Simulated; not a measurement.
# C5H10O: one species, many methods

Aim: compute C5H10O with functionals from several rungs and with coupled cluster, and see how far each lands from CCSD(T) at the basis-set limit for the atomisation energy.

Program: an electronic-structure code, Gaussian basis. Level of theory: functionals in def2-TZVPP, the program's frozen cores in correlated methods. These are calculated values, not measurements.

The runs, in order: LDA (SPW92), PBE-D4, revPBE-D4, BLYP-D4, r2SCAN-D4, B97M-V, PBE0-D4, B3LYP-D4, r2SCANh-D4, r2SCAN0-D4, HSE06-D4, BHLYP-D4, CAM-B3LYP-D4, LC-ωPBE, ωB97X-V, ωB97M-V, B2PLYP, PBE-QIDH; CCSD(T)/def2-SVP; CCSD(T)/def2-TZVPP; MP2/def2-QZVPP; extrapolation to the limit; RPA on PBE.

## Step 1: The relaxed structure

The geometry comes from an earlier relaxation with PBE0-D4 in a triple-zeta def2 set; it is a stationary point, not always the lowest conformer.

SMILES `C1CCOCC1`, 16 atoms, charge 0, spin multiplicity 1.

Atoms are counted from 1 here; the program's logs count them from 0.

Bond lengths: C1–C2 1.520 Å, C1–C6 1.531 Å, C1–H7 1.092 Å, C1–H8 1.094 Å, C2–C3 1.531 Å, C2–H9 1.095 Å, C2–H10 1.093 Å, C3–O4 1.414 Å, C3–H11 1.093 Å, C3–H12 1.100 Å, O4–C5 1.409 Å, C5–C6 1.531 Å, C5–H13 1.101 Å, C5–H14 1.091 Å, C6–H15 1.093 Å, C6–H16 1.095 Å. Angles: C2–C1–C6 109.5°, C2–C1–H7 111.1°, C2–C1–H8 109.0°, C6–C1–H7 110.7°, C6–C1–H8 109.6°, H7–C1–H8 106.8°, C1–C2–C3 109.3°, C1–C2–H9 109.3°, C1–C2–H10 111.7°, C3–C2–H9 110.5°, C3–C2–H10 109.6°, H9–C2–H10 106.5°, C2–C3–O4 112.5°, C2–C3–H11 110.5°, C2–C3–H12 110.6°, O4–C3–H11 105.5°, O4–C3–H12 109.8°, H11–C3–H12 107.8° and more.

## Step 2: LDA

This LDA is Slater exchange with PW92 correlation.

Contents of in.yaml:

```yaml
crystal:
  periodic: [false, false, false]
  atoms:
    - {symbol: C, position_ang: [-0.368264, 0.093991, 1.205476]}
    - {symbol: C, position_ang: [1.062875, -0.075275, 0.721049]}
    - {symbol: C, position_ang: [1.079486, -1.014924, -0.487217]}
    - {symbol: O, position_ang: [-0.142440, -1.002339, -1.199622]}
    - {symbol: C, position_ang: [-0.693217, 0.292386, -1.269569]}
    - {symbol: C, position_ang: [-1.208218, 0.739929, 0.100711]}
    - {symbol: H, position_ang: [-0.406771, 0.690814, 2.119535]}
    - {symbol: H, position_ang: [-0.779274, -0.889397, 1.452042]}
    - {symbol: H, position_ang: [1.471220, 0.904432, 0.450949]}
    - {symbol: H, position_ang: [1.709470, -0.476276, 1.505442]}
    - {symbol: H, position_ang: [1.218335, -2.050205, -0.165443]}
    - {symbol: H, position_ang: [1.908159, -0.759073, -1.164337]}
    - {symbol: H, position_ang: [0.059730, 0.998627, -1.651248]}
    - {symbol: H, position_ang: [-1.498168, 0.249959, -2.005266]}
    - {symbol: H, position_ang: [-2.259224, 0.465846, 0.220992]}
    - {symbol: H, position_ang: [-1.153709, 1.831515, 0.166507]}
basis:
  gaussian: {orbitals: def2-TZVPP}
hamiltonian: {xc: lda}
output: {orbitals: {seedname: orbitals}}
```

Run with:

```
> dft run in.yaml --threads 2 --pin off --events-out ev --progress --plain --max-ram 22528MiB --backend cuda --devices 0, --max-vram 18GiB
```

Further steps of the session: PBE-D4 (GGA); revPBE-D4 (GGA); BLYP-D4 (GGA); r2SCAN-D4 (meta-GGA); B97M-V (meta-GGA); B3LYP-D4 (hybrid); r2SCANh-D4 (hybrid); r2SCAN0-D4 (hybrid); HSE06-D4 (hybrid); BHLYP-D4 (hybrid); CAM-B3LYP-D4 (range-separated); LC-ωPBE (range-separated); ωB97X-V (range-separated); ωB97M-V (range-separated); B2PLYP (double hybrid); PBE-QIDH (double hybrid); CCSD(T) in def2-SVP; CCSD(T) in def2-TZVPP; MP2 in def2-QZVPP; RPA on PBE orbitals.

Before running them: what should the planned runs give, taken together? Wanted: atomisation energy, CCSD(T)/CBS; farthest beyond LDA; mean size of error, GGA; mean size of error, meta-GGA; mean size of error, hybrid; mean size of error, range-separated; mean size of error, double hybrid; gap, smallest and largest; T1 diagnostic.

The runs gave:

| quantity | value |
| --- | --- |
| atomisation energy, CCSD(T)/CBS | 6504.4 kJ/mol |
| functionals within 32.5 kJ/mol (0.5 %) | revPBE-D4, BLYP-D4, r2SCAN-D4, B97M-V, B3LYP-D4, r2SCANh-D4, LC-ωPBE, ωB97X-V, ωB97M-V, PBE-QIDH |
| farthest beyond LDA | BHLYP-D4 (-169.6 kJ/mol) |
| mean size of error, GGA | 59.7 kJ/mol |
| mean size of error, meta-GGA | 11.5 kJ/mol |
| mean size of error, hybrid | 58.9 kJ/mol |
| mean size of error, range-separated | 22.8 kJ/mol |
| mean size of error, double hybrid | 33.8 kJ/mol |
| gap, smallest and largest | 5.78 eV (BLYP-D4), 13.02 eV (LC-ωPBE) |
| T1 diagnostic | 0.0099 |
| triples share of the correlation energy | 3.9 % |

In words: The LDA atomisation energy is off by 956.4 kJ/mol (15 %): it overbinds. PBE-D4 misses by +149.7 kJ/mol. Double hybrids carry the basis error of their MP2 part in triple zeta, and no dispersion term here, so their miss is partly the set-up's. The rungs meta-GGA, range-separated miss on average by less than the doubt on the reference (32.5 kJ/mol), so they tie. The reference freezes the cores and leaves out relativity and excitations past (T), so misses under about 32.5 kJ/mol can't be ranked. Hartree-Fock recovers 74 % of the binding; the rest is correlation. CCSD(T) in def2-SVP is off by -247.0 kJ/mol, which most functionals beat. Orbital gaps span 5.8 to 13.0 eV; exact exchange widens them. Against the measured enthalpy of formation, CCSD(T)/CBS is off by +35.8 kJ/mol and PBE-D4 by -113.9 kJ/mol. Left out at every level are anharmonicity, which would lower the calculated values a little, and the spin-orbit lowering of the C, O atoms, which would raise them a little; core-valence correlation, missing in the reference, would lower it.

**Sources of the measured values.**

CRC Handbook of Chemistry and Physics reports, for the gas of C5H10O at 298.15 K: enthalpy of formation -223.4 kJ/mol.

Timing: 23 of the runs behind this (inputs of 16 atoms) took 2.3 s to 2.5 min of wall time each (median 4 s), on one NVIDIA H100 GPU, with 2 threads of AMD EPYC 7R13. For example: revPBE-D4/def2-TZVPP single point, 2.3 s; B3LYP-D4/def2-TZVPP single point, 2.9 s; CAM-B3LYP-D4/def2-TZVPP single point, 3.5 s; CCSD(T)/def2-SVP single point, 4 s; B97M-V/def2-TZVPP single point, 4.2 s; PBE0-D4/def2-TZVP vibrational analysis, 2.5 min. The times give a sense of scale, and aren't a controlled comparison. The hosts and some GPUs were shared with other jobs. The program was a development build.
